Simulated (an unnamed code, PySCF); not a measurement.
Cohesive energy of some halides

Method: PBE (unnamed code, PySCF; the runs differ in potentials, basis or settings). References are measured values corrected to a static lattice or taken at low temperature (these still hold zero-point motion). The table is a random draw of 8 from 16 solids with such references.

Values in eV/atom.

```csv
solid,reference,PBE,error (eV/atom)
fluorite CaF₂,5.43†,5.33,-0.10
fluorite CdF₂,3.37†,3.20,-0.17
CsCl-type CsCl,3.33†,3.03,-0.30
rock-salt RbCl,3.32,3.09,-0.23
fluorite BaF₂,5.36†,5.29,-0.07
rock-salt NaF,3.97,3.82,-0.15
fluorite SrCl₂,4.28†,4.03,-0.25
rock-salt KF,3.85,3.73,-0.12
```

Over these 8 solids the mean error is -0.17 eV/atom, the mean absolute error 0.17 eV/atom (median 0.16 eV/atom), and the worst case CsCl-type CsCl at -0.30 eV/atom (its reference is marked and can be at fault), while the 3 unmarked rows have a mean absolute error of 0.17 eV/atom; the value is below the reference in 8 of 8 cases. Over all 16 the mean error is -0.20 eV/atom and the mean absolute error 0.20 eV/atom (median 0.22 eV/atom).

All these references are brought to a static lattice.

Spin–orbit coupling is left out, also for the solids with elements from indium on (CsCl-type CsCl, fluorite BaF2); its size isn't shown.

† marks references with one source in our tables, § those from which another value on file, of any temperature, differs by over 15 %.

Differences are worked out from the printed values.

Free atoms are spin-polarised, in the lowest state found; at levels without +SOC their spin–orbit coupling is left out. The solid named is at each level's own relaxed cell; a reference phase can be a single point on another level's cell. The unnamed code's density-functional and Hartree–Fock values are scalar-relativistic unless marked +SOC, with PAW data made under PBE.

The unnamed code's runs of these crystals have no spin polarisation.

Not in this set, of the halides with a reference value in our tables and a result at some level: 10 for spin–orbit terms of free atoms that are large (Br, In, Sn, Te, I, elements past barium) (rock-salt AgBr, wurtzite AgI, CsCl-type CsBr, CsCl-type CsI, zinc-blende CuI and 5 more); 2 for sources at odds (rock-salt KI, rock-salt NaI). These can be a level's worst cases. At least 7 more with a reference value are held back for tests. Layered and molecular crystals are counted apart.

References as tabulated in Doll and Stoll (1998), arXiv:cond-mat/9801031; Mejia-Rodriguez and Trickey (2018), arXiv:1807.09216; Doll and Stoll (1997), arXiv:cond-mat/9707218. Worked out here from the CRC Handbook's enthalpies at 298 K, with a Debye model for the thermal and zero-point parts: CaF2, CdF2, CsCl, BaF2, SrCl2.
